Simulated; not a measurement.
Computed properties of Rh

Rh:
```cif
data_Rh
_chemical_formula_sum 'Rh1'
_space_group_name_H-M_alt 'P 1'
_space_group_IT_number 1
_cell_length_a 2.68701
_cell_length_b 2.68701
_cell_length_c 2.68701
_cell_angle_alpha 60.000
_cell_angle_beta 60.000
_cell_angle_gamma 60.000
loop_
_space_group_symop_operation_xyz
  'x, y, z'
loop_
_atom_site_label
_atom_site_type_symbol
_atom_site_fract_x
_atom_site_fract_y
_atom_site_fract_z
_atom_site_occupancy
Rh1 Rh 0.00000 0.00000 0.00000 1
```

Space group Fm-3m (No. 225), fcc (Cu type); conventional cell a = b = c = 3.8000 Å, α = β = γ = 90.00°.

Method: plane-wave PAW r²SCAN. Geometry: relaxed at this level of theory. Other levels are named where they apply.

**Cell and energy**

```
Quantity              Result
---------------  -----------
Volume per atom     13.72 Å³
Density          12.46 g/cm³
```

**Electronic structure**

```
Quantity                                                                    Value
------------------------------------  -------------------------------------------
Electronic character                                            metallic (no gap)
Density of states at the Fermi level  1.2 states/eV per atom (mean over ±0.08 eV)
```

Measured values beside these (the calculation is for a static lattice, so differences also hold thermal and zero-point effects unless the basis says static lattice):

```tsv
quantity	measured	r²SCAN	basis and source
a (Å)	3.794	3.800	static lattice; 0 K; static lattice: zero-point anharmonic expansion removed; as given in Daniel Mejia-Rodriguez, S. B. Trickey, Physical review. B. (2018), arXiv:1807.09216
```

Symmetry was held in the r²SCAN relaxation. The run is not spin-polarised. Spin–orbit coupling is left out wherever it is not named.

Potentials: the earlier of the program's two PAW sets. The files were generated under PBE; for other functionals the program regenerates the frozen cores, and for LDA and PBEsol the local potential too.
